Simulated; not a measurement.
Problem. KTaO$_{3}$ (cubic perovskite, space group No. 221) is relaxed with plane-wave PAW r²SCAN. What lattice parameters of the conventional cell result?

Solution. a = 3.989 Å.

Problem. Is it a metal or does it have a gap at this level?

Solution. A gap of 2.64 eV, indirect.

Measured, for comparison: gap (eV) 3.64 [indirect; temperature not stated; as given in Burak Himmetoglu, Anderson Janotti, Journal of Physics Condensed Matter (2016), arXiv:1601.06205] against 2.64. The calculation is for a static lattice.

Space group Pm-3m (cubic perovskite). Symmetry was held in the r²SCAN relaxation; phonons on a q-mesh show no instability. No spin polarisation was allowed. Spin–orbit coupling is left out wherever it is not named.

Potentials: the earlier of the program's two PAW sets. The files were generated under PBE; for other functionals the program regenerates the frozen cores, and for LDA and PBEsol the local potential too.
